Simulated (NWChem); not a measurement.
# PBE/def2-SVP run of C2H2F2 (vinylidene fluoride)

What is the vertical ionisation energy of C2H2F2 (vinylidene fluoride) at PBE/def2-SVP? 

The results are computed with NWChem 7.3.0.

**Experimental background.**

NIST CCCBDB quotes, for the gas: dipole moment 1.38 D.

How close the calculation comes is told below.

## 1. The structure to begin with

The species is C2H2F2 (6 atoms), meant as a singlet with charge 0. SMILES: `C=C(F)F`. The coordinates come from a PBE0-D4/def2-TZVP relaxation.

Bond lengths: C1–C2 1.315 Å, C2–F3 1.313 Å, C2–F4 1.313 Å, C1–H5 1.079 Å, C1–H6 1.079 Å. Angles: C1–C2–F3 125.2°, C1–C2–F4 125.2°, F3–C2–F4 109.6°, C2–C1–H5 119.7°, C2–C1–H6 119.7°, H5–C1–H6 120.6°.

## 2. The energy at PBE/def2-SVP

The input, mymol.nw:

```
start mymol
title "C2H2F2"
memory stack 880 mb heap 220 mb global 1100 mb
charge 0

geometry units au noautosym nocenter noautoz
  C   -0.21901926   0.89006100  -1.02876690
  C    0.19842124  -0.74568593   0.79387394
  F   -0.85963641  -0.68710442   3.03792372
  F    1.73703625  -2.68737952   0.64817606
  H    0.74493004   0.68143524  -2.81266836
  H   -1.52236337   2.42792012  -0.72603278
end

basis spherical bse
  * library def2-SVP
end

dft
  xc xpbe96 cpbe96
  grid lebedev 99 14
  convergence energy 1e-08
  maxiter 100
  mulliken
  noprint "final vectors analysis"
end

task dft energy
```

Run with:

```console
$ nwchem mymol.nw > mymol.out
```

What it wrote:

```text
[...]
          Wavefunction type:  closed shell.
          No. of atoms     :     6
          No. of electrons :    32
[...]
          Charge           :     0
          Spin multiplicity:     1
[...]
          AO basis - number of functions:    66
[...]
              XC Information
              --------------
          PerdewBurkeErnzerhof Exchange Functional  1.000
            Perdew 1991 LDA Correlation Functional  1.000 local
           PerdewBurkeErnz. Correlation Functional  1.000 non-local
[...]
 d= 0,ls=0.0,diis     1   -276.4528673476 -3.95D+02  2.51D-02  1.05D+00     0.9
[...]
 d= 0,ls=0.0,diis    11   -276.5703952044 -5.08D-10  9.97D-08  7.85D-11     9.0
         Total DFT energy =     -276.570395204450
      One electron energy =     -616.077199303382
           Coulomb energy =      253.442660630902
    Exchange-Corr. energy =      -32.189048311465
 Nuclear repulsion energy =      118.253191779495
[...]
      Total Density - Mulliken Population Analysis
     ---------------------------------------------
    Atom       Charge   Shell Charges
 -----------   ------   -------------------------------------------------------
    1 C    6     6.15   1.98  0.88  0.24  2.15  0.88  0.02
    2 C    6     5.72   1.98  0.92  0.07  1.99  0.62  0.13
    3 F    9     9.12   1.99  1.14  0.75  3.35  1.87  0.01
    4 F    9     9.12   1.99  1.14  0.75  3.35  1.87  0.01
    5 H    1     0.95   0.73  0.19  0.03
    6 H    1     0.95   0.73  0.19  0.03
[...]
```

It took 9.9 s on 1 thread of Intel Xeon 6975P-C (Granite Rapids), shared host; peak memory 0.11 GiB.

## 3. The doublet cation at the same level

The input, c2h2f2.xyz:

```xyz
6

C     -0.115900     0.471000    -0.544400
C      0.105000    -0.394600     0.420100
F     -0.454900    -0.363600     1.607600
F      0.919200    -1.422100     0.343000
H      0.394200     0.360600    -1.488400
H     -0.805600     1.284800    -0.384200
```

The input, c2h2f2.nw:

```
START c2h2f2
memory total 2200 mb
charge 1
GEOMETRY noautosym nocenter noautoz
  load c2h2f2.xyz
END
BASIS spherical bse
  * library def2-SVP
END
DFT
  xc xpbe96 cpbe96
  mult 2
  grid lebedev 99 14
  convergence energy 1e-08
  iterations 100
  mulliken
  noprint "final vectors analysis"
END
TASK dft
```

Run with:

```console
$ nwchem c2h2f2.nw > c2h2f2.out
```

What it wrote:

```text
[...]
          Wavefunction type:  spin polarized.
          No. of atoms     :     6
          No. of electrons :    31
[...]
          Charge           :     1
          Spin multiplicity:     2
[...]
          AO basis - number of functions:    66
[...]
              XC Information
              --------------
          PerdewBurkeErnzerhof Exchange Functional  1.000
            Perdew 1991 LDA Correlation Functional  1.000 local
           PerdewBurkeErnz. Correlation Functional  1.000 non-local
[...]
 d= 0,ls=0.0,diis     1   -275.9753263189 -3.94D+02  2.30D-02  5.60D-01     1.3
[...]
 d= 0,ls=0.0,diis    13   -276.1945642630 -4.71D-10  1.47D-07  5.18D-10    15.8
[...]
         Total DFT energy =     -276.194564262987
      One electron energy =     -606.261945179428
           Coulomb energy =      243.624538155079
    Exchange-Corr. energy =      -31.810357431160
 Nuclear repulsion energy =      118.253200192523
[...]
      Total Density - Mulliken Population Analysis
     ---------------------------------------------
    Atom       Charge   Shell Charges
 -----------   ------   -------------------------------------------------------
    1 C    6     5.89   1.99  0.96  0.26  2.05  0.61  0.02
    2 C    6     5.57   1.99  0.97  0.06  1.93  0.49  0.14
    3 F    9     8.96   1.99  1.17  0.74  3.30  1.74  0.01
    4 F    9     8.96   1.99  1.17  0.74  3.30  1.74  0.01
    5 H    1     0.81   0.70  0.08  0.03
    6 H    1     0.81   0.70  0.08  0.03
[...]
      <S2> =      0.7516 (Exact =     0.7500)
[...]
```

Wall time 17 s (1 thread of Intel Xeon 6975P-C (Granite Rapids), shared host); peak memory 0.11 GiB.

## 4. Summary of results

At PBE/def2-SVP:

| quantity | value |
| --- | --- |
| singlet C2H2F2: total energy | -276.57040 Eh |
| singlet C2H2F2: dipole moment | 0.84 D |
| doublet cation: total energy | -276.19456 Eh |
| doublet cation: ⟨S²⟩ | 0.752 |
| vertical ionisation energy (to the doublet cation) | 10.227 eV |

What this shows: Removing an electron at fixed nuclei costs 10.23 eV (987 kJ/mol). Mulliken charges (singlet C2H2F2) run from -0.15 on C1 to +0.28 on C2. At PBE/def2-SVP: Experiment gives 1.38 D for the dipole moment (NIST CCCBDB), so the computed value is 0.54 D (39 %) too low.
